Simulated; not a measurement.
# BSiNH (doublet): correlated methods under varied settings at a displaced geometry (v1), part 2 of 2

Gaussian basis; the settings change from run to run.

## (6) MP2 on UHF/cc-pVDZ

in.yaml

```yaml
crystal:
  periodic: [false, false, false]
  atoms:
    - {symbol: N, position_ang: [0.002337, -0.001845, 0.894521]}
    - {symbol: B, position_ang: [0.001504, -0.017987, -0.362332]}
    - {symbol: Si, position_ang: [0.049468, 0.041323, -2.395745]}
    - {symbol: H, position_ang: [-0.053309, -0.021491, 1.863557]}
basis:
  gaussian: {orbitals: cc-pVDZ}
magnetization: {spin_polarized: true, initial_magnetization: 1}
correlation: {method: mp2, electrons: outside_noble_gas}
scf: {lower_state_search: full}
```

On the command line:

```
> dft run in.yaml --threads 1 --pin off --events-out ev --progress --plain --max-ram 2393MiB
```

The log of the run:

```text
Functional definition: HF
  name "HF"
  cite "Fock, Z. Phys. 61, 126 (1930) doi:10.1007/BF01340294"
  parent pbe
  exchange = exact_x
  correlation = 0
498 factors; integrals over basis functions are off by at most 1.2e-3 eV
mean field evaluation 1: about -10025.2065 eV, gradient 2.8e1 eV
mean field evaluation 2: about -10025.2751 eV, gradient 2.8e1 eV
mean field evaluation 4: about -10029.6783 eV, gradient 3.1e0 eV
mean field evaluation 8: about -10029.8020 eV, gradient 1.0e-1 eV
mean field evaluation 16: about -10029.8023 eV, gradient 4.8e-3 eV
mean field evaluation 32: about -10029.8048 eV, gradient 1.5e-3 eV
mean field evaluation 64: about -10029.7986 eV, gradient 6.4e-1 eV
mean field evaluation 96: about -10029.7672 eV, gradient 4.6e-1 eV
mean field evaluation 128: about -10029.8002 eV, gradient 1.3e-1 eV
mean field evaluation 160: about -10029.8040 eV, gradient 1.3e-3 eV
mean field evaluation 192: about -10029.8048 eV, gradient 3.4e-3 eV
mean field evaluation 224: about -10029.8047 eV, gradient 1.6e-2 eV
mean field evaluation 256: about -10027.8836 eV, gradient 5.1e0 eV
mean field evaluation 288: about -10029.8045 eV, gradient 7.2e-3 eV
mean field evaluation 320: about -10029.8023 eV, gradient 2.6e-2 eV
mean field evaluation 352: about -10009.5598 eV, gradient 4.1e1 eV
mean field evaluation 384: about -10029.8046 eV, gradient 8.6e-2 eV
mean field evaluation 416: about -10029.8045 eV, gradient 1.2e-1 eV
mean field evaluation 448: about -10029.8018 eV, gradient 1.3e-3 eV
mean field -10029.80481982 eV, -368.5885286824 hartree, gradient 2.1e-10 eV, S^2 0.839368; 17 other end points of the search recorded, 0 dependent functions left out
7 core orbitals not correlated: weight in the atoms' cores, before any rotation towards them, 1.000 or more for the frozen orbitals, at most 0.000 for the correlated occupied ones
reference -10029.80481982 eV, -368.5885286824 hartree; 7, 6 occupied and 37, 38 virtual orbitals, 498 factors
second order -8.11396782 eV of doubles, -0.00000000 eV of singles
Total energy: -10037.91878764 eV, -368.8867115001 hartree
```

Wall time 41 s (1 thread of Intel Xeon at 2.50GHz, shared host).

From the report: ⟨S²⟩ of the determinant 0.839 (pure doublet: 0.75).

## (7) HF/STO-3G

Changes to in.yaml since step 6:

```diff
@@ -8,5 +8,5 @@
 basis:
-  gaussian: {orbitals: cc-pVDZ}
-magnetization: {spin_polarized: true, initial_magnetization: 1}
-correlation: {method: mp2, electrons: outside_noble_gas}
-scf: {lower_state_search: full}
+  gaussian: {orbitals: STO-3G}
+magnetization: {spin_polarized: false, initial_magnetization: 1}
+hamiltonian: {xc: hf}
+output: {forces: true, orbitals: {seedname: orbitals}}
```

Same command.

The log of the run:

```text
Functional definition: HF
  name "HF"
  cite "Fock, Z. Phys. 61, 126 (1930) doi:10.1007/BF01340294"
  parent pbe
  exchange = exact_x
  correlation = 0
235 factors; integrals over basis functions are off by at most 9.5e-5 eV
mean field evaluation 1: about -9907.3014 eV, gradient 2.6e1 eV
mean field evaluation 2: about -9907.3248 eV, gradient 2.6e1 eV
mean field evaluation 4: about -9910.1327 eV, gradient 2.6e0 eV
mean field evaluation 8: about -9910.1605 eV, gradient 3.4e-2 eV
mean field evaluation 16: about -9910.1606 eV, gradient 8.5e-3 eV
mean field evaluation 32: about -9910.1120 eV, gradient 2.1e0 eV
mean field evaluation 64: about -9910.1596 eV, gradient 7.9e-3 eV
mean field evaluation 96: about -9910.1606 eV, gradient 5.7e-3 eV
mean field -9910.16061454 eV, -364.1916852364 hartree, gradient 1.4e-10 eV, S^2 0.750000; 3 other end points of the search recorded, 0 dependent functions left out
the calculation of the forces begins
reference -9910.16061454 eV, -364.1916852364 hartree; 14, 13 occupied and 6, 7 virtual orbitals, 235 factors
Total energy: -9910.16061454 eV, -364.1916852364 hartree
Atom 0 at     0.002337    -0.001845     0.894521 Å, force     0.055028    -0.095103    -8.420878 eV/Å
Atom 1 at     0.001504    -0.017987    -0.362332 Å, force     0.097447     0.205183     4.418555 eV/Å
Atom 2 at     0.049468     0.041323    -2.395745 Å, force    -0.043341    -0.070583     1.369702 eV/Å
Atom 3 at    -0.053309    -0.021491     1.863557 Å, force    -0.109134    -0.039497     2.632621 eV/Å
Dipole moment:    -0.013984    -0.007812    -0.174809 e Å
```

It took 1.4 s on 1 thread of Intel Xeon at 2.50GHz, shared host.

## (8) CISD/def2-SVPD

Changes to in.yaml since step 7:

```diff
@@ -8,5 +8,4 @@
 basis:
-  gaussian: {orbitals: STO-3G}
+  gaussian: {orbitals: def2-SVPD}
 magnetization: {spin_polarized: false, initial_magnetization: 1}
-hamiltonian: {xc: hf}
-output: {forces: true, orbitals: {seedname: orbitals}}
+correlation: {active_space: {ras: {orbitals: [6, 1, 58], electrons: 13, max_holes: 2, max_particles: 2}, fixed_orbitals: true}}
```

The command is unchanged.

The log of the run:

```text
Functional definition: HF
  name "HF"
  cite "Fock, Z. Phys. 61, 126 (1930) doi:10.1007/BF01340294"
  parent pbe
  exchange = exact_x
  correlation = 0
702 factors; integrals over basis functions are off by at most 1.1e-3 eV
mean field evaluation 1: about -10020.9262 eV, gradient 3.9e1 eV
mean field evaluation 2: about -10020.9647 eV, gradient 3.9e1 eV
mean field evaluation 4: about -10025.3513 eV, gradient 5.0e0 eV
mean field evaluation 8: about -10025.4930 eV, gradient 3.0e-1 eV
mean field evaluation 16: about -10025.4940 eV, gradient 6.1e-4 eV
mean field evaluation 32: about -10025.4937 eV, gradient 5.5e-2 eV
mean field evaluation 64: about -10025.4930 eV, gradient 9.7e-6 eV
mean field evaluation 96: about -10025.4931 eV, gradient 6.6e-4 eV
mean field evaluation 128: about -10025.4940 eV, gradient 1.8e-4 eV
mean field -10025.49400057 eV, -368.4301089970 hartree, gradient 1.1e-10 eV, S^2 0.750000; 6 other end points of the search recorded, 0 dependent functions left out
reference -10025.49400057 eV, -368.4301089970 hartree; 14, 13 occupied and 58, 59 virtual orbitals, 702 factors
state -10033.83819283 eV, -368.7367524067 hartree
Total energy: -10033.83819283 eV, -368.7367524067 hartree
```

Wall time 86 s (1 thread of Intel Xeon at 2.50GHz, shared host); peak memory 0.31 GiB.

From the report: 314,831 determinants.

## (9) CISDT/STO-3G

Changes to in.yaml since step 8:

```diff
@@ -8,4 +8,6 @@
 basis:
-  gaussian: {orbitals: def2-SVPD}
+  gaussian: {orbitals: STO-3G}
 magnetization: {spin_polarized: false, initial_magnetization: 1}
-correlation: {active_space: {ras: {orbitals: [6, 1, 58], electrons: 13, max_holes: 2, max_particles: 2}, fixed_orbitals: true}}
+hamiltonian: {pseudopotentials: {relativity: none}}
+correlation: {active_space: {ras: {orbitals: [6, 1, 6], electrons: 13, max_holes: 3, max_particles: 3}, fixed_orbitals: true}}
+scf: {lower_state_search: full}
```

Launched as before.

The log of the run:

```text
Functional definition: HF
  name "HF"
  cite "Fock, Z. Phys. 61, 126 (1930) doi:10.1007/BF01340294"
  parent pbe
  exchange = exact_x
  correlation = 0
235 factors; integrals over basis functions are off by at most 9.5e-5 eV
mean field evaluation 1: about -9907.3014 eV, gradient 2.6e1 eV
mean field evaluation 2: about -9907.3248 eV, gradient 2.6e1 eV
mean field evaluation 4: about -9910.1327 eV, gradient 2.6e0 eV
mean field evaluation 8: about -9910.1605 eV, gradient 3.4e-2 eV
mean field evaluation 16: about -9910.1606 eV, gradient 8.5e-3 eV
mean field evaluation 32: about -9910.1603 eV, gradient 1.3e-1 eV
mean field evaluation 64: about -9910.1600 eV, gradient 4.1e-3 eV
mean field evaluation 96: about -9810.9349 eV, gradient 5.0e1 eV
mean field evaluation 128: about -9910.1597 eV, gradient 6.6e-4 eV
mean field evaluation 160: about -9910.1605 eV, gradient 1.2e-1 eV
mean field evaluation 192: about -9910.1606 eV, gradient 2.2e-6 eV
mean field evaluation 224: about -9910.1606 eV, gradient 5.5e-3 eV
mean field evaluation 256: about -9910.1606 eV, gradient 2.9e-3 eV
mean field -9910.16061454 eV, -364.1916852364 hartree, gradient 1.4e-10 eV, S^2 0.750000; 11 other end points of the search recorded, 0 dependent functions left out
reference -9910.16061454 eV, -364.1916852364 hartree; 14, 13 occupied and 6, 7 virtual orbitals, 235 factors
state -9914.36461643 eV, -364.3461794562 hartree
Total energy: -9914.36461643 eV, -364.3461794562 hartree
```

Wall time 5.5 s (1 thread of Intel Xeon at 2.50GHz, shared host).

From the report: 42,039 determinants.

## (10) CASSCF(1,3)/STO-3G

Changes to in.yaml since step 9:

```diff
@@ -10,4 +10,3 @@
 magnetization: {spin_polarized: false, initial_magnetization: 1}
-hamiltonian: {pseudopotentials: {relativity: none}}
-correlation: {active_space: {ras: {orbitals: [6, 1, 6], electrons: 13, max_holes: 3, max_particles: 3}, fixed_orbitals: true}}
-scf: {lower_state_search: full}
+correlation: {active_space: {window: {electrons: 1, orbitals: 3}, states: [{multiplicity: 2, weights: [1, 1]}]}}
+scf: {lower_state_search: light}
```

Same command.

The log of the run:

```text
Functional definition: HF
  name "HF"
  cite "Fock, Z. Phys. 61, 126 (1930) doi:10.1007/BF01340294"
  parent pbe
  exchange = exact_x
  correlation = 0
332 factors; integrals over basis functions are off by at most 3.9e-8 eV
mean field evaluation 1: about -9907.3016 eV, gradient 2.6e1 eV
mean field evaluation 2: about -9907.3250 eV, gradient 2.6e1 eV
mean field evaluation 4: about -9910.1329 eV, gradient 2.6e0 eV
mean field evaluation 8: about -9910.1606 eV, gradient 3.4e-2 eV
mean field evaluation 16: about -9910.1607 eV, gradient 8.6e-3 eV
mean field evaluation 32: about -9910.1559 eV, gradient 6.3e-1 eV
mean field evaluation 64: about -9910.1621 eV, gradient 7.4e-2 eV
mean field -9910.16074037 eV, -364.1916898602 hartree, gradient 7.1e-6 eV, S^2 0.750000; 5 other end points of the search recorded, 0 dependent functions left out
reference -9910.16074037 eV, -364.1916898602 hartree; 14, 13 occupied and 6, 7 virtual orbitals, 332 factors
state -9910.15641394 eV, -364.1915308669 hartree
state -9910.15542712 eV, -364.1914946019 hartree
Total energy: -9910.15592053 eV, -364.1915127344 hartree
```

Run time: 1.7 s. Hardware: 1 thread of Intel Xeon at 2.50GHz, shared host.

From the report: 3 determinants; active occupations (of the averaged states) 0.50, 0.50, 0.00.

## (11) The runs in one table

Where basis and cores are those of an earlier UCCSDT(Q)/cc-pVDZ run (-10039.1797 eV), and the state is the same kind, the miss against it is given. † marks a result that the program doubts.

| level | correlated | functions | energy (eV) | from UCCSDT(Q) (meV) | time |
| --- | --- | --- | --- | --- | --- |
| BCCD/6-31G (beside a point charge, on B3LYP orbitals) | valence | 33 | -10033.9334 |  | 8.5 s |
| HF/6-31G* |  | 51 | -10029.0580 |  | 17 s |
| MRCISD+Q(1,3)/STO-3G † | outside noble gas | 20 | -9914.6434 |  | 3.1 s |
| HF/cc-pVDZ |  | 51 | -10029.6886 |  | 9 s |
| MP2 on UHF/cc-pVDZ | outside noble gas | 51 | -10037.9188 | 1260.9 | 41 s |
| HF/STO-3G |  | 20 | -9910.1606 |  | 1.4 s |
| CISD/def2-SVPD | outside noble gas | 72 | -10033.8382 |  | 86 s |
| CISDT/STO-3G | outside noble gas | 20 | -9914.3646 |  | 5.5 s |
| CASSCF(1,3)/STO-3G (mean of several states) |  | 20 | -9910.1559 |  | 1.7 s |

## (12) Summary of results

The summary covers parts 1 to 2.

```
quantity                 value
    runs                     9
quickest      HF/STO-3G, 1.4 s
 slowest  CISD/def2-SVPD, 86 s
```

What this shows: Total energies in different bases, with other cores or another treatment of relativity can't be set against each other. CISD/def2-SVPD took 63 times as long as HF/STO-3G; the jobs differ in more than the method.
